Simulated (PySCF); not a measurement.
# ClF with other numerical set-ups, part 2 of 2

PySCF 2.14.0; each run moves one setting of the base script, with the edits that it forces. The steps go on from the part before.

### 7 Jorge-dzp

Run 5 changes basis set: sto-3g → jorge-dzp.

input.py

```python
from pyscf import gto, dft

mol = gto.M(
    atom='Cl 0 0 0; F 0 0 1.585',
    basis='jorge-dzp',
    charge=0,
    spin=0,
    verbose=4,
)
mf = dft.RKS(mol, xc='camb3lyp')
mf.kernel()
mf.analyze()
print('orbital energies (hartree):', mf.mo_energy[..., max(0, mol.nelec[1]-3):mol.nelec[0]+3].round(4))
```

Launch:

```
$ python input.py
```

Standard output:

```text
PySCF version 2.14.0

[INPUT] verbose = 4
[INPUT] num. atoms = 2
[INPUT] num. electrons = 26
[INPUT] charge = 0
[INPUT] spin (= nelec alpha-beta = 2S) = 0
[INPUT] symmetry False subgroup None
[INPUT] Mole.unit = angstrom
[INPUT] Symbol           X                Y                Z      unit          X                Y                Z       unit  Magmom
[INPUT]  1 Cl     0.000000000000   0.000000000000   0.000000000000 AA    0.000000000000   0.000000000000   0.000000000000 Bohr   0.0
[INPUT]  2 F      0.000000000000   0.000000000000   1.585000000000 AA    0.000000000000   0.000000000000   2.995215907436 Bohr   0.0

nuclear repulsion = 51.0814594768202
number of shells = 19
number of NR pGTOs = 73
number of NR cGTOs = 39
basis = jorge-dzp
ecp = {}

******** <class 'pyscf.dft.rks.RKS'> ********
method = RKS
initial guess = minao
damping factor = 0
level_shift factor = 0
DIIS = <class 'pyscf.scf.diis.CDIIS'>
diis_start_cycle = 1
diis_space = 8
diis_damp = 0
SCF conv_tol = 1e-09
SCF conv_tol_grad = None
SCF max_cycles = 50
direct_scf = True
direct_scf_tol = 1e-13
XC library pyscf.dft.libxc version 7.0.0
    S. Lehtola, C. Steigemann, M. J.T. Oliveira, and M. A.L. Marques.,  SoftwareX 7, 1–5 (2018)
XC functionals = camb3lyp
    T. Yanai, D. P. Tew, and N. C. Handy.,  Chem. Phys. Lett. 393, 51 (2004)
radial grids:
    Treutler-Ahlrichs [JCP 102, 346 (1995); DOI:10.1063/1.469408] (M4) radial grids

becke partition: Becke, JCP 88, 2547 (1988); DOI:10.1063/1.454033
pruning grids: <function nwchem_prune>
grids dens level: 3
symmetrized grids: False
atomic radii adjust function: <function treutler_atomic_radii_adjust>
small_rho_cutoff = 0
Set gradient conv threshold to 3.16228e-05
Initial guess from minao.
tot grids = 33144
init E= -560.097680158407
  HOMO = -0.359886703262797  LUMO = -0.144945208813269  gap/eV = 5.84886
cycle= 1 E= -559.952014507602  delta_E= 0.146  |g|= 0.389  |ddm|= 1.43
  HOMO = -0.389657146714849  LUMO = -0.0425531867220741  gap/eV = 9.44518
cycle= 2 E= -559.949538767014  delta_E= 0.00248  |g|=  0.4  |ddm|= 0.449
  HOMO = -0.395521252692926  LUMO = -0.0480370656465396  gap/eV = 9.45553
cycle= 3 E= -559.974663305611  delta_E= -0.0251  |g|= 0.0813  |ddm|= 0.269
  HOMO = -0.392046035580293  LUMO = -0.0404615522798082  gap/eV = 9.56710
cycle= 4 E= -559.975789786123  delta_E= -0.00113  |g|= 0.00808  |ddm|= 0.0496
  HOMO = -0.39389105439707  LUMO = -0.0419008891132364  gap/eV = 9.57814
cycle= 5 E= -559.975803965126  delta_E= -1.42e-05  |g|= 0.00186  |ddm|= 0.00764
  HOMO = -0.393465682255484  LUMO = -0.0414728363910086  gap/eV = 9.57821
cycle= 6 E= -559.975804576176  delta_E= -6.11e-07  |g|= 0.000277  |ddm|= 0.00169
  HOMO = -0.393499587129421  LUMO = -0.041501099251974  gap/eV = 9.57837
cycle= 7 E= -559.975804590751  delta_E= -1.46e-08  |g|= 4.23e-05  |ddm|= 0.000232
  HOMO = -0.393495419689609  LUMO = -0.0414975184967403  gap/eV = 9.57835
cycle= 8 E= -559.975804591271  delta_E= -5.19e-10  |g|= 1.24e-05  |ddm|= 5.52e-05
  HOMO = -0.393497190593202  LUMO = -0.0414989381210802  gap/eV = 9.57836
Extra cycle  E= -559.97580459127  delta_E= 1.25e-12  |g|= 1.41e-05  |ddm|= 1.75e-05
converged SCF energy = -559.97580459127
**** SCF Summaries ****
Total Energy =                        -559.975804591269593
Nuclear Repulsion Energy =              51.081459476820186
One-electron Energy =                 -875.662990408924998
Two-electron Energy =                  264.605726340835247
Two-electron Coulomb Energy =          303.275476564713188
DFT Exchange-Correlation Energy =      -38.669750223877926
HOMO-LUMO gap [eV] =                     9.578360326384317
**** MO energy ****
MO #1   energy= -101.708767047413  occ= 2
MO #2   energy= -24.8227128279631  occ= 2
MO #3   energy= -9.61401373078291  occ= 2
MO #4   energy= -7.38613114163453  occ= 2
MO #5   energy= -7.3661711803655   occ= 2
MO #6   energy= -7.36617118036544  occ= 2
MO #7   energy= -1.3413223938722   occ= 2
MO #8   energy= -0.913353190605193 occ= 2
MO #9   energy= -0.608575664357777 occ= 2
MO #10  energy= -0.569675986840098 occ= 2
MO #11  energy= -0.569675986840077 occ= 2
MO #12  energy= -0.393497190593212 occ= 2
MO #13  energy= -0.393497190593202 occ= 2
MO #14  energy= -0.0414989381210802 occ= 0
MO #15  energy= 0.407083977234173  occ= 0
MO #16  energy= 0.420635912336461  occ= 0
MO #17  energy= 0.42063591233657   occ= 0
MO #18  energy= 0.64878877530614   occ= 0
MO #19  energy= 0.680884963353974  occ= 0
MO #20  energy= 0.680884963354057  occ= 0
MO #21  energy= 0.744465240895786  occ= 0
MO #22  energy= 0.744465489270716  occ= 0
MO #23  energy= 0.804849858342643  occ= 0
MO #24  energy= 0.961251841653166  occ= 0
MO #25  energy= 0.961251841653371  occ= 0
MO #26  energy= 1.01923799945748   occ= 0
MO #27  energy= 2.05717159485181   occ= 0
MO #28  energy= 2.50859598972393   occ= 0
MO #29  energy= 2.50859598972395   occ= 0
MO #30  energy= 2.592210499791     occ= 0
MO #31  energy= 3.70202282333841   occ= 0
MO #32  energy= 3.70202727439096   occ= 0
MO #33  energy= 3.73866861067752   occ= 0
MO #34  energy= 3.73866861067769   occ= 0
MO #35  energy= 4.13289399324897   occ= 0
MO #36  energy= 8.93721256594102   occ= 0
MO #37  energy= 42.3676396865157   occ= 0
MO #38  energy= 120.820929881483   occ= 0
MO #39  energy= 885.939656225522   occ= 0
 ** Mulliken pop on meta-lowdin orthogonal AOs  **
 ** Mulliken pop  **
pop of  0 Cl 1s           1.99989
pop of  0 Cl 2s           1.99963
pop of  0 Cl 3s           1.91863
pop of  0 Cl 4s           0.00374
pop of  0 Cl 5s           0.00045
pop of  0 Cl 6s           0.00035
pop of  0 Cl 7s           0.00012
pop of  0 Cl 2px          1.99995
pop of  0 Cl 2py          1.99995
pop of  0 Cl 2pz          1.99987
pop of  0 Cl 3px          1.99799
pop of  0 Cl 3py          1.99799
pop of  0 Cl 3pz          0.73912
pop of  0 Cl 4px          0.00124
pop of  0 Cl 4py          0.00124
pop of  0 Cl 4pz          0.01637
pop of  0 Cl 5px          0.00012
pop of  0 Cl 5py          0.00012
pop of  0 Cl 5pz          0.00066
pop of  0 Cl 3dxy         0.00000
pop of  0 Cl 3dyz         0.00665
pop of  0 Cl 3dz^2        0.01113
pop of  0 Cl 3dxz         0.00665
pop of  0 Cl 3dx2-y2      0.00000
pop of  1 F 1s            1.99997
pop of  1 F 2s            1.91180
pop of  1 F 3s            0.00091
pop of  1 F 4s            0.00007
pop of  1 F 2px           1.99230
pop of  1 F 2py           1.99230
pop of  1 F 2pz           1.39389
pop of  1 F 3px           0.00105
pop of  1 F 3py           0.00105
pop of  1 F 3pz           0.00112
pop of  1 F 3dxy          0.00000
pop of  1 F 3dyz          0.00070
pop of  1 F 3dz^2         0.00228
pop of  1 F 3dxz          0.00070
pop of  1 F 3dx2-y2       0.00000
 ** Mulliken atomic charges  **
charge of    0Cl =      0.29814
charge of    1F =     -0.29814
Dipole moment(X, Y, Z, Debye):  0.00000,  0.00000, -1.06399
orbital energies (hartree): [-0.5697 -0.3935 -0.3935 -0.0415  0.4071  0.4206]
```

Run time: 2.3 s. Hardware: 1 thread, shared host.

This run: E(SCF) = -559.975805 Eh, 8 cycles, μ = 1.06 D (reversed against the base).

### 8 Spin-free X2C on

Run 6 changes spin-free X2C: off → on.

input.py

```python
from pyscf import gto, dft

mol = gto.M(
    atom='Cl 0 0 0; F 0 0 1.585',
    basis='sto-3g',
    charge=0,
    spin=0,
    verbose=4,
)
mf = dft.RKS(mol, xc='camb3lyp')
mf = mf.sfx2c1e()
mf.kernel()
mf.analyze()
print('orbital energies (hartree):', mf.mo_energy[..., max(0, mol.nelec[1]-3):mol.nelec[0]+3].round(4))
```

Launch:

```
$ python input.py
```

Standard output:

```text
PySCF version 2.14.0

[INPUT] verbose = 4
[INPUT] num. atoms = 2
[INPUT] num. electrons = 26
[INPUT] charge = 0
[INPUT] spin (= nelec alpha-beta = 2S) = 0
[INPUT] symmetry False subgroup None
[INPUT] Mole.unit = angstrom
[INPUT] Symbol           X                Y                Z      unit          X                Y                Z       unit  Magmom
[INPUT]  1 Cl     0.000000000000   0.000000000000   0.000000000000 AA    0.000000000000   0.000000000000   0.000000000000 Bohr   0.0
[INPUT]  2 F      0.000000000000   0.000000000000   1.585000000000 AA    0.000000000000   0.000000000000   2.995215907436 Bohr   0.0

nuclear repulsion = 51.0814594768202
number of shells = 8
number of NR pGTOs = 42
number of NR cGTOs = 14
basis = sto-3g
ecp = {}

******** <class 'pyscf.x2c.sfx2c1e.sfX2C1eRKS'> ********
method = sfX2C1eRKS
initial guess = minao
damping factor = 0
level_shift factor = 0
DIIS = <class 'pyscf.scf.diis.CDIIS'>
diis_start_cycle = 1
diis_space = 8
diis_damp = 0
SCF conv_tol = 1e-09
SCF conv_tol_grad = None
SCF max_cycles = 50
direct_scf = True
direct_scf_tol = 1e-13
XC library pyscf.dft.libxc version 7.0.0
    S. Lehtola, C. Steigemann, M. J.T. Oliveira, and M. A.L. Marques.,  SoftwareX 7, 1–5 (2018)
XC functionals = camb3lyp
    T. Yanai, D. P. Tew, and N. C. Handy.,  Chem. Phys. Lett. 393, 51 (2004)
radial grids:
    Treutler-Ahlrichs [JCP 102, 346 (1995); DOI:10.1063/1.469408] (M4) radial grids

becke partition: Becke, JCP 88, 2547 (1988); DOI:10.1063/1.454033
pruning grids: <function nwchem_prune>
grids dens level: 3
symmetrized grids: False
atomic radii adjust function: <function treutler_atomic_radii_adjust>
small_rho_cutoff = 0

******** <class 'pyscf.x2c.sfx2c1e.SpinFreeX2CHelper'> ********
approx = 1e
xuncontract = 1
Set gradient conv threshold to 3.16228e-05
Initial guess from minao.
tot grids = 33144
init E= -554.399632326306
  HOMO = -0.362807543415586  LUMO = -0.0864716341454343  gap/eV = 7.51948
cycle= 1 E= -554.563707669249  delta_E= -0.164  |g|= 0.164  |ddm|= 2.06
  HOMO = -0.261357314501168  LUMO = 0.133834442900353  gap/eV = 10.75372
cycle= 2 E= -554.5750838326  delta_E= -0.0114  |g|= 0.0693  |ddm|= 0.443
  HOMO = -0.287814263141806  LUMO = 0.119062147987741  gap/eV = 11.07167
cycle= 3 E= -554.577200257136  delta_E= -0.00212  |g|= 0.0148  |ddm|= 0.147
  HOMO = -0.282925205829071  LUMO = 0.124916782470859  gap/eV = 11.09795
cycle= 4 E= -554.577299979407  delta_E= -9.97e-05  |g|= 0.000134  |ddm|= 0.0253
  HOMO = -0.282942348207391  LUMO = 0.124959929574767  gap/eV = 11.09959
cycle= 5 E= -554.577299987014  delta_E= -7.61e-09  |g|= 3e-06  |ddm|= 0.000239
  HOMO = -0.282941499033143  LUMO = 0.124959028132731  gap/eV = 11.09954
cycle= 6 E= -554.577299987017  delta_E= -3.07e-12  |g|= 9.2e-08  |ddm|= 3.54e-06
  HOMO = -0.282941482100532  LUMO = 0.124959116977874  gap/eV = 11.09954
Extra cycle  E= -554.577299987017  delta_E= 1.14e-13  |g|= 5.02e-08  |ddm|= 2.51e-07
converged SCF energy = -554.577299987017
**** SCF Summaries ****
Total Energy =                        -554.577299987017227
Nuclear Repulsion Energy =              51.081459476820186
One-electron Energy =                 -869.942184763236583
Two-electron Energy =                  264.283425299399141
Two-electron Coulomb Energy =          302.939995135978563
DFT Exchange-Correlation Energy =      -38.656569836579450
HOMO-LUMO gap [eV] =                    11.099540659311760
**** MO energy ****
MO #1   energy= -100.946214255664  occ= 2
MO #2   energy= -24.5539376395794  occ= 2
MO #3   energy= -9.50232250448604  occ= 2
MO #4   energy= -7.19780163002414  occ= 2
MO #5   energy= -7.17807269147373  occ= 2
MO #6   energy= -7.17807269143501  occ= 2
MO #7   energy= -1.25737423589913  occ= 2
MO #8   energy= -0.81612476014692  occ= 2
MO #9   energy= -0.484561729427689 occ= 2
MO #10  energy= -0.436341590315076 occ= 2
MO #11  energy= -0.436341590312621 occ= 2
MO #12  energy= -0.282941482106062 occ= 2
MO #13  energy= -0.282941482100532 occ= 2
MO #14  energy= 0.124959116977874  occ= 0
 ** Mulliken pop on meta-lowdin orthogonal AOs  **
 ** Mulliken pop  **
pop of  0 Cl 1s           2.00000
pop of  0 Cl 2s           1.99997
pop of  0 Cl 3s           1.94277
pop of  0 Cl 2px          2.00000
pop of  0 Cl 2py          2.00000
pop of  0 Cl 2pz          1.99964
pop of  0 Cl 3px          2.00000
pop of  0 Cl 3py          2.00000
pop of  0 Cl 3pz          1.03337
pop of  1 F 1s            1.99997
pop of  1 F 2s            1.95190
pop of  1 F 2px           2.00000
pop of  1 F 2py           2.00000
pop of  1 F 2pz           1.07237
 ** Mulliken atomic charges  **
charge of    0Cl =      0.02424
charge of    1F =     -0.02424
Dipole moment(X, Y, Z, Debye):  0.00000, -0.00000,  0.44511
orbital energies (hartree): [-0.4363 -0.2829 -0.2829  0.125 ]
```

Run time: 1.4 s. Hardware: 1 thread, shared host.

Outcome: E(SCF) = -554.577300 Eh (-31.1600 eV from the base), 6 cycles, μ = 0.45 D.

### 9 Side by side

What follows sums up all 2 parts.

```tsv
run	E(SCF) (hartree)	from base (eV)	cycles	gap (eV)	SCF dipole (D)	functions
base	-553.432189	0	6	11.12	0.44	14
Cartesian functions on	-553.432189	0.0000	6	11.12	0.44	14
lanl2dz (core potential on)	-114.638666	not comparable	8	9.71	1.28	17
density fitting cc-pvdz-jkfit	-553.432434	-0.0067	6	11.12	0.44	14
ano-rcc-vdzp (X2C on)	-561.517270	not comparable	8	9.36	1.00	32
jorge-dzp	-559.975805	-178.0608	8	9.58	1.06	39
spin-free X2C on	-554.577300	-31.1600	6	11.10	0.45	14
```

Wall time on 1 thread, shared host, start-up included: base 1.5 s; Cartesian functions on 1.4 s; lanl2dz (core potential on) 1.3 s; density fitting cc-pvdz-jkfit 1.4 s; ano-rcc-vdzp (X2C on) 6.6 s; jorge-dzp 2.3 s; spin-free X2C on 1.4 s.

**Reading.** No change of the SCF energy comes from Cartesian functions on. The basis has no d shells, so the Cartesian switch can't act. Of the runs whose energies can be compared, “jorge-dzp” moves the SCF energy most (-178.061 eV). jorge-dzp (39 functions) gives an energy 178.06 eV lower than sto-3g (14). Scalar relativity lowers the total energy by 31.16 eV, nearly all of it in the inner shells; a basis contracted without relativity catches only part of it. The dearest run is “ano-rcc-vdzp (X2C on)”, at 6.6 s against 1.5 s.
